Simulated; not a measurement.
# SiH₃+ (triplet): correlated methods under varied settings at distance Si1–H2 = 2.073 Å

What do other methods and options give for SiH₃+ (triplet) at this geometry, and how long do they take?

Method: the settings change from run to run; program: unnamed code, Gaussian basis.

15 further runs of the same task are left out: 11 that didn't finish, 4 set aside as unsound or not needed.

### 1 The system

The geometry derives from a PBE0/def2-TZVP stationary point (not a proven minimum). One bond is set to the value named and the two fragments are kept rigid.

4 atoms, charge 1, spin multiplicity 3.

Atoms are counted from 1 here; the program's logs count them from 0.

Bond lengths: Si1–H3 1.694 Å, Si1–H4 1.694 Å. Angles: H3–Si1–H4 30.1°.

### 2 BCCD on UHF/aug-cc-pVDZ

Input file in.yaml:

```yaml
crystal:
  periodic: [false, false, false]
  atoms:
    - {symbol: Si, position_ang: [0.000000, 0.083955, -0.069321]}
    - {symbol: H, position_ang: [0.000000, -1.712437, -1.103876]}
    - {symbol: H, position_ang: [0.439321, -0.313457, 1.517733]}
    - {symbol: H, position_ang: [-0.439321, -0.313457, 1.517733]}
basis:
  gaussian: {orbitals: aug-cc-pVDZ}
total_charge: 1
magnetization: {spin_polarized: true, initial_magnetization: 2}
correlation: {method: bccd, electrons: outside_noble_gas}
output: {forces: true}
```

The run is started by

```sh
$ dft run in.yaml --threads 1 --pin off --events-out ev --progress --plain --max-ram 2393MiB
```

What it wrote (excerpt; [...] marks lines left out):

```text
Functional definition: HF
  name "HF"
  cite "Fock, Z. Phys. 61, 126 (1930) doi:10.1007/BF01340294"
  parent pbe
[...]
531 factors; integrals over basis functions are off by at most 7.7e-4 eV
[...]
mean field -7896.88227743 eV, -290.2050709967 hartree, gradient 4.0e-6 eV, S^2 2.106550; 1 other end points of the search recorded, 0 dependent functions left out
determinant -7896.88227743 eV, -290.2050709967 hartree, with singles and doubles -7899.78699615 eV, -290.3118174406 hartree
determinant -7894.27047588 eV, -290.1090890598 hartree, with singles and doubles -7897.14906685 eV, -290.2148753268 hartree
5 core orbitals not correlated: weight in the atoms' cores, before any rotation towards them, 1.000 or more for the frozen orbitals, at most 0.000 for the correlated occupied ones
reference -7896.88227743 eV, -290.2050709967 hartree; 4, 2 occupied and 45, 47 virtual orbitals, 531 factors
second order -2.06222557 eV of doubles, -0.00000000 eV of singles
cycle   1  -2.89181954 eV  change   -1.5e-1 eV  update   2.4e-2
[...]
cycle  13  -2.89246222 eV  change   -3.2e-7 eV  update   1.1e-6
[...]
Total energy: -7899.77473965 eV, -290.3113670225 hartree
Atom 0 at     0.000000     0.083955    -0.069321 Å, force    -0.000000    -1.167014    -2.085520 eV/Å
Atom 1 at     0.000000    -1.712437    -1.103876 Å, force     0.000000     1.540634     0.970718 eV/Å
Atom 2 at     0.439321    -0.313457     1.517733 Å, force    -0.310531    -0.186810     0.557401 eV/Å
Atom 3 at    -0.439321    -0.313457     1.517733 Å, force     0.310531    -0.186810     0.557401 eV/Å
Dipole moment:    -0.000000    -0.148605     0.197831 e Å
```

Run time: 3.6 s. Hardware: 1 thread of AMD EPYC 7R43, shared host; peak memory 0.26 GiB.

From the report: ⟨S²⟩ of the determinant 2.107 (pure triplet: 2.00); correlation -2.8925 eV; largest double amplitude 0.12.

### 3 CCSDT(Q)/B on ROHF/6-31G*

in.yaml: that of step 2 with these lines changed.

```diff
@@ -8,6 +8,6 @@
 basis:
-  gaussian: {orbitals: aug-cc-pVDZ}
+  gaussian: {orbitals: "6-31G*"}
 total_charge: 1
-magnetization: {spin_polarized: true, initial_magnetization: 2}
-correlation: {method: bccd, electrons: outside_noble_gas}
-output: {forces: true}
+magnetization: {spin_polarized: false, initial_magnetization: 2}
+correlation: {method: ccsdt_q_b, electrons: outside_noble_gas}
+scf: {lower_state_search: light}
```

The command is unchanged.

What it wrote (excerpt; [...] marks lines left out):

```text
Functional definition: HF
  name "HF"
  cite "Fock, Z. Phys. 61, 126 (1930) doi:10.1007/BF01340294"
  parent pbe
[...]
449 factors; integrals over basis functions are off by at most 8.2e-8 eV
[...]
mean field -7895.50987315 eV, -290.1546360695 hartree, gradient 1.6e-6 eV, S^2 2.000000; 2 other end points of the search recorded, 0 dependent functions left out
determinant -7895.50987315 eV, -290.1546360695 hartree, with singles and doubles -7898.29151009 eV, -290.2568593416 hartree
determinant -7893.10158997 eV, -290.0661332949 hartree, with singles and doubles -7895.61646295 eV, -290.1585531725 hartree
5 core orbitals not correlated: weight in the atoms' cores, before any rotation towards them, 1.000 or more for the frozen orbitals, at most 0.000 for the correlated occupied ones
reference -7895.50987315 eV, -290.1546360695 hartree; 4, 2 occupied and 16, 18 virtual orbitals, 449 factors
second order -1.82404831 eV of doubles, -0.12548249 eV of singles
cycle   1  -2.43645003 eV  change   -4.8e-1 eV  update   7.5e-2
[...]
cycle  16  -2.86560988 eV  change    5.8e-7 eV  update   3.3e-7
perturbative correction -0.00164510 eV, -0.0000604562 hartree
Total energy: -7898.37712813 eV, -290.2600057463 hartree
```

It took 2.1 s on 1 thread of AMD EPYC 7R43, shared host.

From the report: correlation -2.8673 eV; T1 0.067; largest double amplitude 0.15.

### 4 NEVPT2(4,8)/cc-pVDZ

in.yaml: that of step 3 with these lines changed.

```diff
@@ -8,6 +8,5 @@
 basis:
-  gaussian: {orbitals: "6-31G*"}
+  gaussian: {orbitals: cc-pVDZ}
 total_charge: 1
 magnetization: {spin_polarized: false, initial_magnetization: 2}
-correlation: {method: ccsdt_q_b, electrons: outside_noble_gas}
-scf: {lower_state_search: light}
+correlation: {method: sc_nevpt2, electrons: outside_noble_gas, active_space: {window: {electrons: 4, orbitals: 8}}}
```

Same command.

What it wrote:

```text
Functional definition: HF
  name "HF"
  cite "Fock, Z. Phys. 61, 126 (1930) doi:10.1007/BF01340294"
  parent pbe
  exchange = exact_x
  correlation = 0
316 factors; integrals over basis functions are off by at most 1.4e-3 eV
mean field evaluation 1: about -7895.8307 eV, gradient 7.4e0 eV
mean field evaluation 2: about -7895.8330 eV, gradient 7.3e0 eV
mean field evaluation 4: about -7896.3619 eV, gradient 6.4e-1 eV
mean field evaluation 8: about -7896.3762 eV, gradient 3.0e-1 eV
mean field evaluation 16: about -7896.4287 eV, gradient 1.7e-4 eV
mean field -7896.42870606 eV, -290.1884025559 hartree, gradient 2.2e-6 eV, S^2 2.000000; 0 other end points of the search recorded, 0 dependent functions left out
reference -7896.42870606 eV, -290.1884025559 hartree; 9, 7 occupied and 24, 26 virtual orbitals, 316 factors
state -7898.02613211 eV, -290.2471068806 hartree
state -7898.02613211 eV, -290.2471068806 hartree; corrected -7899.28341088 eV, -290.2933110233 hartree
Total energy: -7899.28341088 eV, -290.2933110233 hartree
```

Wall time 2.5 s (1 thread of AMD EPYC 7R43, shared host).

From the report: 390 determinants; active occupations 1.90, 1.00, 0.99, 0.07, 0.02, 0.01, 0.01, 0.01.

### 5 CCSDT(Q) on ROHF/def2-SVPD

in.yaml: that of step 4 with these lines changed.

```diff
@@ -8,5 +8,6 @@
 basis:
-  gaussian: {orbitals: cc-pVDZ}
+  gaussian: {orbitals: def2-SVPD}
 total_charge: 1
 magnetization: {spin_polarized: false, initial_magnetization: 2}
-correlation: {method: sc_nevpt2, electrons: outside_noble_gas, active_space: {window: {electrons: 4, orbitals: 8}}}
+correlation: {method: ccsdt_q, electrons: valence, diis_vectors: 1}
+scf: {omitted_lower_state_checks: [cluster_reference]}
```

Same command.

What it wrote (excerpt; [...] marks lines left out):

```text
Functional definition: HF
  name "HF"
  cite "Fock, Z. Phys. 61, 126 (1930) doi:10.1007/BF01340294"
  parent pbe
[...]
755 factors; integrals over basis functions are off by at most 2.3e-7 eV
[...]
mean field -7893.91088908 eV, -290.0958744889 hartree, gradient 1.4e-6 eV, S^2 2.000000; 0 other end points of the search recorded, 0 dependent functions left out
5 core orbitals not correlated: weight in the atoms' cores, before any rotation towards them, 1.000 or more for the frozen orbitals, at most 0.000 for the correlated occupied ones
reference -7893.91088908 eV, -290.0958744889 hartree; 4, 2 occupied and 39, 41 virtual orbitals, 755 factors
second order -2.29782930 eV of doubles, -0.13619332 eV of singles
cycle   1  -2.95378089 eV  change   -5.2e-1 eV  update   7.7e-2
[...]
cycle  32  -3.40995077 eV  change    1.6e-7 eV  update   1.6e-7
perturbative correction -0.00270011 eV, -0.0000992271 hartree
Total energy: -7897.32353996 eV, -290.2212870955 hartree
Checks for a lower state left out: cluster_reference
```

Run time: 11 s. Hardware: 1 thread of AMD EPYC 7R43, shared host.

From the report: correlation -3.4127 eV; T1 0.069; largest double amplitude 0.13.

### 6 All runs side by side

Where basis and cores are those of an earlier FCI/cc-pVDZ run (-7899.7330 eV), and the state is the same kind, the miss against it is given.

```
                     level         correlated  functions  energy (eV)  from FCI (meV)   time
   BCCD on UHF/aug-cc-pVDZ  outside noble gas         54   -7899.7747                  3.6 s
 CCSDT(Q)/B on ROHF/6-31G*  outside noble gas         25   -7898.3771                  2.1 s
       NEVPT2(4,8)/cc-pVDZ  outside noble gas         33   -7899.2834           449.6  2.5 s
CCSDT(Q) on ROHF/def2-SVPD            valence         48   -7897.3235                   11 s
```

### 7 Results

| quantity | value |
| --- | --- |
| runs | 4 |
| quickest | CCSDT(Q)/B on ROHF/6-31G*, 2.1 s |
| slowest | CCSDT(Q) on ROHF/def2-SVPD, 11 s |

Total energies in different bases, with other cores or another treatment of relativity can't be set against each other. CCSDT(Q) on ROHF/def2-SVPD took 5 times as long as CCSDT(Q)/B on ROHF/6-31G*; the jobs differ in more than the method.
